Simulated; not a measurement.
# SiO+ (quartet): correlated methods under varied settings, part 2 of 2

Gaussian basis; the settings change from run to run. The steps go on from the part before.

## 9. CASCI(7,5)/def2-SVP

Contents of in.yaml:

```yaml
crystal:
  periodic: [false, false, false]
  atoms:
    - {symbol: Si, position_ang: [0.000000, 0.000000, 0.000000]}
    - {symbol: O, position_ang: [0.000000, 0.000000, 1.723500]}
basis:
  gaussian: {orbitals: def2-SVP}
total_charge: 1
magnetization: {spin_polarized: false, initial_magnetization: 3}
correlation: {active_space: {window: {electrons: 7, orbitals: 5}, fixed_orbitals: true}}
```

Launch:

```console
> dft run in.yaml --threads 1 --pin off --events-out ev --progress --plain --max-ram 2393MiB
```

What it wrote:

```text
Functional definition: HF
  name "HF"
  cite "Fock, Z. Phys. 61, 126 (1930) doi:10.1007/BF01340294"
  parent pbe
  exchange = exact_x
  correlation = 0
294 factors; integrals over basis functions are off by at most 7.1e-4 eV
mean field evaluation 1: about -9877.3684 eV, gradient 3.7e1 eV
mean field evaluation 2: about -9877.3686 eV, gradient 3.7e1 eV
mean field evaluation 4: about -9881.4308 eV, gradient 8.0e0 eV
mean field evaluation 8: about -9881.8141 eV, gradient 1.6e-1 eV
mean field evaluation 16: about -9881.8635 eV, gradient 4.4e-1 eV
mean field evaluation 32: about -9881.8145 eV, gradient 1.8e-6 eV
mean field evaluation 64: about -9881.0666 eV, gradient 5.0e0 eV
mean field evaluation 96: about -9881.2700 eV, gradient 6.6e-1 eV
mean field evaluation 128: about -9881.2888 eV, gradient 6.2e-1 eV
mean field evaluation 160: about -9881.2667 eV, gradient 5.2e-7 eV
mean field evaluation 192: about -9881.9274 eV, gradient 1.6e0 eV
mean field -9882.10977065 eV, -363.1608357366 hartree, gradient 3.4e-6 eV, S^2 3.750000; 15 other end points of the search recorded, 0 dependent functions left out
reference -9882.10977065 eV, -363.1608357366 hartree; 12, 9 occupied and 20, 23 virtual orbitals, 294 factors
state -9882.10977065 eV, -363.1608357366 hartree
Total energy: -9882.10977065 eV, -363.1608357366 hartree
```

Wall time 0.33 s (1 thread of AMD EPYC 9R45, shared host).

From the report: 2 determinants; active occupations 2.00, 2.00, 1.00, 1.00, 1.00. With so small a space the active step adds no correlation: the energy is the mean field's.

## 10. CCSDT(Q)/B on UHF/cc-pVDZ

Contents of in.yaml:

```yaml
crystal:
  periodic: [false, false, false]
  atoms:
    - {symbol: Si, position_ang: [0.000000, 0.000000, 0.000000]}
    - {symbol: O, position_ang: [0.000000, 0.000000, 1.723500]}
basis:
  gaussian: {orbitals: cc-pVDZ}
total_charge: 1
magnetization: {spin_polarized: true, initial_magnetization: 3}
correlation: {method: ccsdt_q_b, electrons: outside_noble_gas}
scf: {omitted_lower_state_checks: [cluster_reference]}
```

The command is unchanged.

What it wrote:

```text
Functional definition: HF
  name "HF"
  cite "Fock, Z. Phys. 61, 126 (1930) doi:10.1007/BF01340294"
  parent pbe
  exchange = exact_x
  correlation = 0
these checks for a lower state are left out or cut short: cluster_reference
547 factors; integrals over basis functions are off by at most 1.8e-7 eV
mean field evaluation 1: about -9882.0506 eV, gradient 3.0e1 eV
mean field evaluation 2: about -9882.1207 eV, gradient 2.9e1 eV
mean field evaluation 4: about -9886.4256 eV, gradient 2.5e0 eV
mean field evaluation 8: about -9886.5429 eV, gradient 1.6e-1 eV
mean field evaluation 16: about -9886.5435 eV, gradient 2.0e-6 eV
mean field evaluation 32: about -9886.3503 eV, gradient 3.0e0 eV
mean field evaluation 64: about -9886.8225 eV, gradient 2.7e-6 eV
mean field evaluation 96: about -9886.8225 eV, gradient 7.1e-4 eV
mean field evaluation 128: about -9886.0880 eV, gradient 2.8e-6 eV
mean field evaluation 160: about -9884.1710 eV, gradient 1.0e1 eV
mean field evaluation 192: about -9882.3629 eV, gradient 2.9e1 eV
mean field evaluation 224: about -9886.6319 eV, gradient 2.4e0 eV
mean field -9886.82246068 eV, -363.3340239011 hartree, gradient 2.6e-6 eV, S^2 3.788107; 16 other end points of the search recorded, 0 dependent functions left out
6 core orbitals not correlated: weight in the atoms' cores, before any rotation towards them, 1.000 or more for the frozen orbitals, at most 0.000 for the correlated occupied ones
reference -9886.82246068 eV, -363.3340239011 hartree; 6, 3 occupied and 20, 23 virtual orbitals, 547 factors
second order -4.68994277 eV of doubles, -0.00000000 eV of singles
cycle   1  -5.00456876 eV  change   -3.1e-1 eV  update   8.9e-2
cycle   2  -5.26364546 eV  change   -2.6e-1 eV  update   4.8e-2
cycle   3  -5.51420731 eV  change   -2.5e-1 eV  update   3.5e-2
cycle   4  -5.52544137 eV  change   -1.1e-2 eV  update   1.5e-2
cycle   5  -5.52442400 eV  change    1.0e-3 eV  update   1.1e-2
cycle   6  -5.53668719 eV  change   -1.2e-2 eV  update   8.7e-3
cycle   7  -5.54516369 eV  change   -8.5e-3 eV  update   8.0e-3
cycle   8  -5.54978555 eV  change   -4.6e-3 eV  update   7.7e-3
cycle   9  -5.56050990 eV  change   -1.1e-2 eV  update   7.5e-3
cycle  10  -5.57617019 eV  change   -1.6e-2 eV  update   7.2e-3
cycle  11  -5.60783736 eV  change   -3.2e-2 eV  update   6.7e-3
cycle  12  -5.64723795 eV  change   -3.9e-2 eV  update   5.8e-3
cycle  13  -5.67047454 eV  change   -2.3e-2 eV  update   4.1e-3
cycle  14  -5.68012078 eV  change   -9.6e-3 eV  update   2.4e-3
cycle  15  -5.68383688 eV  change   -3.7e-3 eV  update   1.4e-3
cycle  16  -5.68630248 eV  change   -2.5e-3 eV  update   9.2e-4
cycle  17  -5.68685724 eV  change   -5.5e-4 eV  update   5.9e-4
cycle  18  -5.68750550 eV  change   -6.5e-4 eV  update   3.1e-4
cycle  19  -5.68748618 eV  change    1.9e-5 eV  update   1.8e-4
cycle  20  -5.68746615 eV  change    2.0e-5 eV  update   1.1e-4
cycle  21  -5.68745451 eV  change    1.2e-5 eV  update   7.3e-5
cycle  22  -5.68744026 eV  change    1.4e-5 eV  update   4.7e-5
cycle  23  -5.68745435 eV  change   -1.4e-5 eV  update   3.3e-5
cycle  24  -5.68750426 eV  change   -5.0e-5 eV  update   2.7e-5
cycle  25  -5.68751827 eV  change   -1.4e-5 eV  update   1.9e-5
cycle  26  -5.68757368 eV  change   -5.5e-5 eV  update   1.6e-5
cycle  27  -5.68764257 eV  change   -6.9e-5 eV  update   1.3e-5
cycle  28  -5.68768611 eV  change   -4.4e-5 eV  update   1.0e-5
cycle  29  -5.68771376 eV  change   -2.8e-5 eV  update   7.4e-6
cycle  30  -5.68773271 eV  change   -1.9e-5 eV  update   5.4e-6
cycle  31  -5.68774131 eV  change   -8.6e-6 eV  update   3.4e-6
cycle  32  -5.68774188 eV  change   -5.7e-7 eV  update   2.1e-6
cycle  33  -5.68774207 eV  change   -2.0e-7 eV  update   1.3e-6
cycle  34  -5.68774322 eV  change   -1.1e-6 eV  update   7.7e-7
cycle  35  -5.68774297 eV  change    2.5e-7 eV  update   4.6e-7
perturbative correction -0.08066885 eV, -0.0029645257 hartree
WARN: these amplitudes may be one of several solutions (largest doubles amplitude 0.59, level shift 0.00 eV)
Total energy: -9892.59087251 eV, -363.5460091258 hartree
Checks for a lower state left out: cluster_reference
```

Wall time 3.7 s (1 thread of AMD EPYC 9R45, shared host).

From the report: ⟨S²⟩ of the determinant 3.788 (pure quartet: 3.75); correlation -5.7684 eV; T1 0.038; largest double amplitude 0.59. The report flags that the cluster equations may have other roots.

## 11. The runs in one table

 † marks a result that the program doubts.

| level | correlated | functions | energy (eV) | time |
| --- | --- | --- | --- | --- |
| HF/cc-pVDZ |  | 32 | -9886.5447 | 0.45 s |
| CCSD(T) on ROHF/def2-SVP | outside noble gas | 32 | -9887.8734 | 1.2 s |
| MRCISD+Q(relaxed)(3,4)/6-31G † | outside noble gas | 22 | -9888.4345 | 0.78 s |
| MRCISD+Q(relaxed)(5,5)/STO-3G | all | 14 | -9773.9234 | 0.36 s |
| MP2 on UHF/cc-pVDZ (beside a point charge) | all | 32 | -9895.8697 | 0.48 s |
| CASSCF(3,4)/cc-pVDZ |  | 32 | -9886.5447 | 1.1 s |
| NEVPT2(9,6)/cc-pVDZ (excited root 1 of an average, beside a point charge) | outside noble gas | 32 | -9889.0462 | 0.54 s |
| CASCI(7,5)/def2-SVP |  | 32 | -9882.1098 | 0.33 s |
| CCSDT(Q)/B on UHF/cc-pVDZ † | outside noble gas | 32 | -9892.5909 | 3.7 s |

## 12. What came out

The summary covers parts 1 to 2.

| quantity | value |
| --- | --- |
| runs | 9 |
| quickest | CASCI(7,5)/def2-SVP, 0.33 s |
| slowest | CCSDT(Q)/B on UHF/cc-pVDZ †, 3.7 s |

What this shows: Total energies in different bases, with other cores or another treatment of relativity can't be set against each other. CCSDT(Q)/B on UHF/cc-pVDZ † took 11 times as long as CASCI(7,5)/def2-SVP; the jobs differ in more than the method.
